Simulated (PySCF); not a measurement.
# carbonyl fluoride (CF₂O): electronic excitations and core binding energies

What electronic excitations and core binding energies should carbonyl fluoride (CF₂O) (`O=C(F)F`) show?

Programs: PySCF 2.14.0, with density-fitted response routines of our own. Each step states its level of theory. These are calculated values for one molecule in the gas phase, unless marked as measured. Atoms count from 0, in the outputs and in this text.

**Measured values to compare with.**

NIST CCCBDB Release 22 (SRD 101), experimental dipoles reports, for the gas: dipole moment 0.95 D.

The runs below are set against these values where they give the same quantity.

### 1 The starting structure

4 atoms, charge 0, multiplicity 1; geometry from: GFN2-xTB.

Bonds of the start (Å): O0–C1 1.16, C1–F2 1.32, C1–F3 1.32.

### 2 Ultraviolet spectrum: CAM-B3LYP/def2-SVPD

What the job is given:

```
{"job": {"kind": "uv", "xc": "CAM-B3LYP", "basis": "def2-SVPD", "nstates": 8, "ntriplets": 3}, "charge": 0, "multiplicity": 1}
O     -0.317733     1.121067     0.804644
C     -0.023968     0.093449     0.356853
F      1.014287    -0.643455     0.692069
F     -0.662352    -0.566288    -0.586866
```

With the program's defaults for keys left out, this is: TDDFT CAM-B3LYP/def2-SVPD, vertical, gas phase, core orbitals frozen in the response.

Run with:

```sh
OMP_NUM_THREADS=1 python probes_run.py task.json out
```

This one command runs all jobs of the session in turn.

The program printed:

```text
coarse grid: 4344 points
cycle   1  E = -312.4761010719  dE =  8.530e-01  |g| = 1.003e+00  |ddm| = 2.327e+00
cycle   2  E = -312.2547295512  dE =  2.214e-01  |g| = 1.555e+00  |ddm| = 1.818e+00
cycle   3  E = -312.6647387423  dE = -4.100e-01  |g| = 1.647e-01  |ddm| = 1.174e+00
cycle   4  E = -312.6688675155  dE = -4.129e-03  |g| = 5.816e-02  |ddm| = 1.299e-01
cycle   5  E = -312.6694110710  dE = -5.436e-04  |g| = 8.258e-03  |ddm| = 3.717e-02
cycle   6  E = -312.6694247421  dE = -1.367e-05  |g| = 2.380e-03  |ddm| = 7.522e-03
cycle   7  E = -312.6694263885  dE = -1.646e-06  |g| = 4.838e-04  |ddm| = 3.587e-03
final grid: 45624 points
cycle   8  E = -312.7177220475  dE = -1.279e-05  |g| = 3.225e-03  |ddm| = 2.159e-02
cycle   9  E = -312.7177213943  dE =  6.532e-07  |g| = 3.903e-03  |ddm| = 4.149e-03
cycle  10  E = -312.7177237032  dE = -2.309e-06  |g| = 2.856e-04  |ddm| = 2.398e-03
cycle  11  E = -312.7177237133  dE = -1.009e-08  |g| = 1.988e-04  |ddm| = 3.193e-04
cycle  12  E = -312.7177237197  dE = -6.428e-09  |g| = 3.980e-05  |ddm| = 1.461e-04
cycle  13  E = -312.7177237200  dE = -3.475e-10  |g| = 5.921e-06  |ddm| = 3.600e-05
converged SCF energy = -312.7177237200

Static polarisability (au): isotropic 18.230, principal 13.667 18.630 22.395

Singlet excitations
state   eV       nm        f      main configurations
  1   7.2919    170.0   0.00000   H->L 0.99
  2   9.3672    132.4   0.03099   H->L+1 0.94
  3  10.2889    120.5   0.17331   H-1->L 0.87
  4  10.4628    118.5   0.00575   H-1->L+1 0.94
  5  10.5383    117.7   0.00000   H-2->L 0.99
  6  10.9629    113.1   0.00782   H-3->L 0.99
  7  11.6511    106.4   0.00015   H-4->L 0.49, H-2->L+1 0.40
  8  11.8123    105.0   0.00000   H->L+4 0.98

Triplet excitations (Tamm-Dancoff, eV): 6.7651 7.3224 9.0908
```

It took 3.9 s on 1 thread, shared host.

Frontier orbitals and where they lie:

```tsv
orbital	eV	atoms
HOMO−3	-15.45	O0 44 %, F3 23 %, F2 23 %
HOMO−2	-14.92	F2 46 %, F3 46 %
HOMO−1	-13.41	O0 55 %, C1 17 %, F2 14 %
HOMO	-12.23	O0 71 %, F2 10 %, F3 10 %
LUMO	0.59	C1 43 %, O0 34 %, F3 12 %
LUMO+1	0.73	C1 59 %, F3 14 %, F2 14 %
LUMO+2	2.91	O0 42 %, F2 29 %, F3 29 %
```

With each of the 8 states as a Gaussian band of 0.4 eV half-width at 1/e, the curve within the window shown has maxima at 131 nm (ε 1,300), 120 nm (ε 7,200) L/(mol cm). Beyond the last state computed it falls off for lack of states. The curve at chosen wavelengths:

```json
{"nm": "102", "ε (L/mol/cm)": "2"}
{"nm": "105", "ε (L/mol/cm)": "11"}
{"nm": "109", "ε (L/mol/cm)": "145"}
{"nm": "112", "ε (L/mol/cm)": "555"}
{"nm": "115", "ε (L/mol/cm)": "2263"}
{"nm": "118", "ε (L/mol/cm)": "5956"}
{"nm": "122", "ε (L/mol/cm)": "6177"}
{"nm": "125", "ε (L/mol/cm)": "2854"}
{"nm": "128", "ε (L/mol/cm)": "1329"}
{"nm": "132", "ε (L/mol/cm)": "1290"}
{"nm": "135", "ε (L/mol/cm)": "961"}
{"nm": "138", "ε (L/mol/cm)": "447"}
{"nm": "141", "ε (L/mol/cm)": "136"}
{"nm": "145", "ε (L/mol/cm)": "16"}
{"nm": "148", "ε (L/mol/cm)": "2"}
{"nm": "151", "ε (L/mol/cm)": "0"}
{"nm": "154", "ε (L/mol/cm)": "0"}
{"nm": "158", "ε (L/mol/cm)": "0"}
{"nm": "161", "ε (L/mol/cm)": "0"}
{"nm": "164", "ε (L/mol/cm)": "0"}
{"nm": "168", "ε (L/mol/cm)": "0"}
{"nm": "171", "ε (L/mol/cm)": "0"}
{"nm": "174", "ε (L/mol/cm)": "0"}
{"nm": "177", "ε (L/mol/cm)": "0"}
{"nm": "181", "ε (L/mol/cm)": "0"}
{"nm": "184", "ε (L/mol/cm)": "0"}
```

Further results of this job:

```tsv
property	computed	measured
dipole moment (D)	0.93	0.95
polarisability (Å³)	2.70	–
HOMO–LUMO gap (eV)	12.83	–
−ε(HOMO) (eV)	12.23	–
```

Measured: gas; NIST CCCBDB Release 22 (SRD 101), experimental dipoles.

### 3 Core holes by ΔSCF: SCAN, X2C

What the job is given:

```
{"job": {"kind": "xps"}, "charge": 0, "multiplicity": 1}
O     -0.317733     1.121067     0.804644
C     -0.023968     0.093449     0.356853
F      1.014287    -0.643455     0.692069
F     -0.662352    -0.566288    -0.586866
```

Level: delta-SCF UKS SCAN, pcX-2 on the ionised atom, pcseg-1 elsewhere, spin-free X2C.

The program printed:

```text
ground state, core basis on atom 0 (O), 87 functions
  cycle   1  E = -312.98779093  |g| = 9.97e-01
  cycle   2  E = -312.22444499  |g| = 2.25e+00
  cycle   3  E = -313.13313390  |g| = 3.75e-01
  cycle   4  E = -313.15546433  |g| = 1.14e-01
  cycle   5  E = -313.15745122  |g| = 1.59e-02
  cycle   6  E = -313.15748437  |g| = 6.43e-03
  cycle   7  E = -313.15749274  |g| = 1.59e-03
  cycle   8  E = -313.15749229  |g| = 9.67e-04
  cycle   9  E = -313.15749096  |g| = 4.43e-05
  E(ground) = -313.15179697 Eh
hole in O 1s of atom 0
  cycle   1  E = -292.49799203  |g| = 2.21e+00
  cycle   2  E = -291.97493326  |g| = 2.25e+00
  cycle   3  E = -293.12231442  |g| = 7.14e-01
  cycle   4  E = -293.22359076  |g| = 4.42e-01
  cycle   5  E = -293.28411037  |g| = 8.36e-02
  cycle   6  E = -293.28645540  |g| = 1.86e-02
  cycle   7  E = -293.28658311  |g| = 4.00e-03
  cycle   8  E = -293.28658009  |g| = 5.05e-03
  cycle   9  E = -293.28658983  |g| = 4.50e-04
  E(ion) = -293.28486650 Eh   <S^2> = 0.7637   hole on atom = 1.000   binding energy = 540.607 eV
ground state, core basis on atom 1 (C), 87 functions
  cycle   1  E = -313.14033684  |g| = 9.52e-02
  cycle   2  E = -313.13559298  |g| = 1.77e-01
  cycle   3  E = -313.14127474  |g| = 2.62e-02
  cycle   4  E = -313.14136670  |g| = 1.48e-02
  cycle   5  E = -313.14140225  |g| = 6.18e-04
  cycle   6  E = -313.14140142  |g| = 1.49e-04
  E(ground) = -313.13854863 Eh
hole in C 1s of atom 1
  cycle   1  E = -301.63612326  |g| = 1.49e+00
  cycle   2  E = -300.44192840  |g| = 2.31e+00
  cycle   3  E = -301.89461692  |g| = 7.97e-01
  cycle   4  E = -301.98297871  |g| = 6.21e-01
  cycle   5  E = -302.12564986  |g| = 1.62e-01
  cycle   6  E = -302.13416334  |g| = 2.23e-02
  cycle   7  E = -302.13437056  |g| = 6.43e-03
  cycle   8  E = -302.13440730  |g| = 5.25e-03
  cycle   9  E = -302.13442320  |g| = 3.32e-03
  cycle  10  E = -302.13444291  |g| = 1.23e-03
  cycle  11  E = -302.13444785  |g| = 3.37e-04
  E(ion) = -302.13281503 Eh   <S^2> = 0.7911   hole on atom = 1.000   binding energy = 299.481 eV
ground state, core basis on atom 2 (F), 87 functions
  cycle   1  E = -313.17260041  |g| = 1.22e-01
  cycle   2  E = -313.17120361  |g| = 1.06e-01
  cycle   3  E = -313.17176912  |g| = 8.50e-02
  cycle   4  E = -313.17292327  |g| = 1.82e-02
  cycle   5  E = -313.17298137  |g| = 7.56e-04
  cycle   6  E = -313.17297898  |g| = 3.67e-04
  E(ground) = -313.17219919 Eh
hole in F 1s of atom 2
  cycle   1  E = -286.73804731  |g| = 2.58e+00
  cycle   2  E = -286.19666367  |g| = 2.43e+00
  cycle   3  E = -287.17494841  |g| = 1.05e+00
  cycle   4  E = -287.47093380  |g| = 6.15e-01
  cycle   5  E = -287.59807255  |g| = 1.79e-01
  cycle   6  E = -287.60709460  |g| = 8.34e-02
  cycle   7  E = -287.60935827  |g| = 9.99e-03
  cycle   8  E = -287.60939754  |g| = 2.40e-03
  cycle   9  E = -287.60939955  |g| = 4.41e-04
  E(ion) = -287.61549044 Eh   <S^2> = 0.7575   hole on atom = 1.000   binding energy = 695.433 eV
```

Run time: 4.5 s. Hardware: 1 thread, shared host.

Binding energies by hole, beside the orbital energy of the ground state; the difference holds orbital relaxation and, for a density functional, its self-interaction error:

```tsv
hole	stands for	environment	ΔSCF (eV)	−ε (eV)	⟨S²⟩
O1s on O0	O0	carbonyl oxygen	540.61	518.2	0.764
C1s on C1	C1	carbonyl carbon	299.48	280.7	0.791
F1s on F2	F2, F3	fluorine bonded to C	695.43	668.9	0.757
```

Each hole run stands for the others of its class of like atoms.

### 4 Summary of results

```
                                quantity                         value
    lowest singlet (CAM-B3LYP/def2-SVPD)   7.29 eV (170 nm), f = 0.000
brightest single state of those computed  state 3, 10.29 eV, f = 0.173
                          lowest triplet                       6.77 eV
        O1s binding energies, SCAN/pcX-2                  O0 540.61 eV
        C1s binding energies, SCAN/pcX-2                  C1 299.48 eV
        F1s binding energies, SCAN/pcX-2                  F2 695.43 eV
```

The first singlet state (HOMO→LUMO 0.99) lies at 7.29 eV and is dark; of the 8 states computed, the strongest absorption comes from state 3 at 10.29 eV. The lowest triplet lies 0.53 eV below the lowest singlet (triplets in Tamm-Dancoff, singlets in full TDDFT). The dipole moment, 0.93 D, compares with 0.95 D measured.
